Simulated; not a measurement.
# NH₃S (triplet): correlated methods under varied settings at distance N1–H4 along a hydrogen transfer = 0.942 Å

Aim: run NH₃S (triplet) at one geometry under a spread of methods and options, and see what each costs and gives.

Method: the settings change from run to run; program: unnamed code, Gaussian basis.

9 further runs of the same task are left out: 1 for a mislabelled method, 8 that didn't finish.

## 1. The system

The geometry derives from fragments relaxed apart (PBE0/def2-TZVP) and kept rigid, so it is no stationary point. A hydrogen atom is moved between rigid fragments.

5 atoms, charge 0, spin multiplicity 3.

Atoms are counted from 1 here; the program's logs count them from 0.

Bond lengths: N1–H2 1.012 Å, N1–H3 1.012 Å, N1–H4 0.942 Å. Angles: H2–N1–H3 107.1°, H2–N1–H4 107.1°, H3–N1–H4 107.1°.

## 2. CCSD on UHF/STO-3G

Contents of in.yaml:

```yaml
crystal:
  periodic: [false, false, false]
  atoms:
    - {symbol: N, position_ang: [-1.977580, -0.011611, -0.018071]}
    - {symbol: H, position_ang: [-2.274859, 0.956222, -0.018071]}
    - {symbol: H, position_ang: [-2.274859, -0.413910, 0.862188]}
    - {symbol: H, position_ang: [-1.035580, -0.011611, -0.018072]}
    - {symbol: S, position_ang: [1.039420, -0.011610, -0.018072]}
basis:
  gaussian: {orbitals: STO-3G}
magnetization: {spin_polarized: true, initial_magnetization: 2}
correlation: {method: ccsd, electrons: outside_noble_gas}
output: {forces: true}
```

Started as:

```sh
dft run in.yaml --threads 1 --pin off --events-out ev --progress --plain --max-ram 2393MiB
```

Output (excerpt; [...] marks lines left out):

```text
Functional definition: HF
  name "HF"
  cite "Fock, Z. Phys. 61, 126 (1930) doi:10.1007/BF01340294"
  parent pbe
[...]
193 factors; integrals over basis functions are off by at most 1.6e-5 eV
[...]
mean field -12206.27999523 eV, -448.5725161111 hartree, gradient 2.5e-6 eV, S^2 2.000541; 13 other end points of the search recorded, 0 dependent functions left out
determinant -12206.27999523 eV, -448.5725161111 hartree, with singles and doubles -12207.94573769 eV, -448.6337310172 hartree
determinant -12206.17907272 eV, -448.5688072770 hartree, with singles and doubles -12207.86800240 eV, -448.6308742983 hartree
determinant -12206.16833340 eV, -448.5684126144 hartree, with singles and doubles -12207.85756132 eV, -448.6304905955 hartree
determinant -12206.27999523 eV, -448.5725161111 hartree, with singles and doubles -12207.94593254 eV, -448.6337381778 hartree
determinant -12206.17907272 eV, -448.5688072770 hartree, with singles and doubles -12207.86792556 eV, -448.6308714741 hartree
determinant -12206.16833340 eV, -448.5684126144 hartree, with singles and doubles -12207.85747496 eV, -448.6304874218 hartree
6 core orbitals not correlated: weight in the atoms' cores, before any rotation towards them, 1.000 or more for the frozen orbitals, at most 0.000 for the correlated occupied ones
reference -12206.27999523 eV, -448.5725161111 hartree; 8, 6 occupied and 3, 5 virtual orbitals, 193 factors
second order -1.22165514 eV of doubles, -0.00000000 eV of singles
cycle   1  -1.66594160 eV  change   -4.3e-6 eV  update   2.5e-6
[...]
cycle   6  -1.66594473 eV  change   -1.8e-8 eV  update   5.2e-8
[...]
Total energy: -12207.94593996 eV, -448.6337384505 hartree
Atom 0 at    -1.977580    -0.011611    -0.018071 Å, force    -6.650048    -1.527191    -2.377084 eV/Å
Atom 1 at    -2.274859     0.956222    -0.018071 Å, force    -0.598753     1.936138     0.311498 eV/Å
Atom 2 at    -2.274859    -0.413910     0.862188 Å, force    -0.598752    -0.521482     1.890428 eV/Å
Atom 3 at    -1.035580    -0.011611    -0.018072 Å, force     6.866645     0.124138     0.193218 eV/Å
Atom 4 at     1.039420    -0.011610    -0.018072 Å, force     0.980908    -0.011603    -0.018061 eV/Å
Dipole moment:     0.285631     0.171565     0.267042 e Å
```

Run time: 0.51 s. Hardware: 1 thread of Arm Neoverse V2, shared host.

From the report: ⟨S²⟩ of the determinant 2.001 (pure triplet: 2.00); correlation -1.6659 eV; T1 0.010; largest double amplitude 0.07.

## 3. MP2 on ROHF/cc-pVDZ

Changes to in.yaml since step 2:

```diff
@@ -9,5 +9,5 @@
 basis:
-  gaussian: {orbitals: STO-3G}
-magnetization: {spin_polarized: true, initial_magnetization: 2}
-correlation: {method: ccsd, electrons: outside_noble_gas}
-output: {forces: true}
+  gaussian: {orbitals: cc-pVDZ}
+magnetization: {spin_polarized: false, initial_magnetization: 2}
+hamiltonian: {pseudopotentials: {relativity: none}}
+correlation: {method: mp2, electrons: outside_noble_gas}
```

Launched as before.

Output (excerpt; [...] marks lines left out):

```text
Functional definition: HF
  name "HF"
  cite "Fock, Z. Phys. 61, 126 (1930) doi:10.1007/BF01340294"
  parent pbe
[...]
456 factors; integrals over basis functions are off by at most 1.1e-3 eV
[...]
mean field -12345.01216783 eV, -453.6708294181 hartree, gradient 2.4e-6 eV, S^2 2.000000; 11 other end points of the search recorded, 0 dependent functions left out
[...]
6 core orbitals not correlated: weight in the atoms' cores, before any rotation towards them, 1.000 or more for the frozen orbitals, at most 0.000 for the correlated occupied ones
reference -12345.01216783 eV, -453.6708294181 hartree; 8, 6 occupied and 33, 35 virtual orbitals, 456 factors
second order -7.49278792 eV of doubles, -0.07590892 eV of singles
Total energy: -12352.58086467 eV, -453.9489738965 hartree
```

Wall time 2.5 s (1 thread of Arm Neoverse V2, shared host).

## 4. HF/cc-pVDZ

Changes to in.yaml since step 3:

```diff
@@ -11,3 +11,3 @@
 magnetization: {spin_polarized: false, initial_magnetization: 2}
-hamiltonian: {pseudopotentials: {relativity: none}}
-correlation: {method: mp2, electrons: outside_noble_gas}
+hamiltonian: {xc: hf}
+output: {orbitals: {seedname: orbitals}}
```

Launched as before.

Output (excerpt; [...] marks lines left out):

```text
Functional definition: HF
  name "HF"
  cite "Fock, Z. Phys. 61, 126 (1930) doi:10.1007/BF01340294"
  parent pbe
[...]
456 factors; integrals over basis functions are off by at most 1.1e-3 eV
[...]
mean field -12345.01216783 eV, -453.6708294181 hartree, gradient 1.4e-6 eV, S^2 2.000000; 6 other end points of the search recorded, 0 dependent functions left out
reference -12345.01216783 eV, -453.6708294181 hartree; 14, 12 occupied and 33, 35 virtual orbitals, 456 factors
Total energy: -12345.01216783 eV, -453.6708294181 hartree
```

Run time: 0.96 s. Hardware: 1 thread of Arm Neoverse V2, shared host.

## 5. CCSD(T)/cc-pVDZ

Changes to in.yaml since step 4:

```diff
@@ -10,4 +10,4 @@
   gaussian: {orbitals: cc-pVDZ}
-magnetization: {spin_polarized: false, initial_magnetization: 2}
-hamiltonian: {xc: hf}
-output: {orbitals: {seedname: orbitals}}
+magnetization: {spin_polarized: true, initial_magnetization: 2}
+hamiltonian: {xc: {name: PBE}}
+correlation: {method: ccsd_t, electrons: outside_noble_gas}
```

Launched as before.

Output (excerpt; [...] marks lines left out):

```text
Functional definition: PBE
  name "PBE"
  cite "Perdew, Burke & Ernzerhof, Phys. Rev. Lett. 77, 3865 (1996) doi:10.1103/PhysRevLett.77.3865"
  parent pbe
[...]
456 factors; integrals over basis functions are off by at most 1.1e-3 eV
[...]
mean field -12364.90637886 eV, -454.4019281884 hartree, gradient 2.5e-6 eV, S^2 2.002411; 10 other end points of the search recorded, 0 dependent functions left out
6 core orbitals not correlated: weight in the atoms' cores, before any rotation towards them, 1.000 or more for the frozen orbitals, at most 0.000 for the correlated occupied ones
reference -12344.26666827 eV, -453.6434328144 hartree; 8, 6 occupied and 33, 35 virtual orbitals, 456 factors
second order -7.90454415 eV of doubles, -0.47577750 eV of singles
cycle   1  -8.70482130 eV  change   -3.3e-1 eV  update   7.5e-2
[...]
cycle  12  -9.11748889 eV  change    1.7e-5 eV  update   6.4e-6
perturbative correction -0.16477231 eV, -0.0060552709 hartree
Total energy: -12353.54892947 eV, -453.9845496217 hartree
```

It took 11 s on 1 thread of Arm Neoverse V2, shared host.

From the report: ⟨S²⟩ of the determinant 2.002 (pure triplet: 2.00); correlation -9.2823 eV; T1 0.052; largest double amplitude 0.04. The orbitals are Kohn-Sham ones, so correlation energy and T1 don't compare with those on Hartree-Fock orbitals.

## 6. All runs side by side


```
                            level         correlated  functions  energy (eV)  from UCCSDT(Q) (meV)    time
               CCSD on UHF/STO-3G  outside noble gas         17  -12207.9459                        0.51 s
              MP2 on ROHF/cc-pVDZ  outside noble gas         47  -12352.5809                         2.5 s
                       HF/cc-pVDZ                            47  -12345.0122                8652.8  0.96 s
CCSD(T)/cc-pVDZ (on PBE orbitals)  outside noble gas         47  -12353.5489                 116.1    11 s
```

## 7. Results

| quantity | value |
| --- | --- |
| runs | 4 |
| quickest | CCSD on UHF/STO-3G, 0.51 s |
| slowest | CCSD(T)/cc-pVDZ (on PBE orbitals), 11 s |

What this shows: Total energies in different bases, with other cores or another treatment of relativity can't be set against each other. CCSD(T)/cc-pVDZ (on PBE orbitals) took 22 times as long as CCSD on UHF/STO-3G; the jobs differ in more than the method. Hartree-Fock, CASSCF and CASCI lack dynamic correlation by design. Cores frozen from Kohn-Sham orbitals shift the total energy.
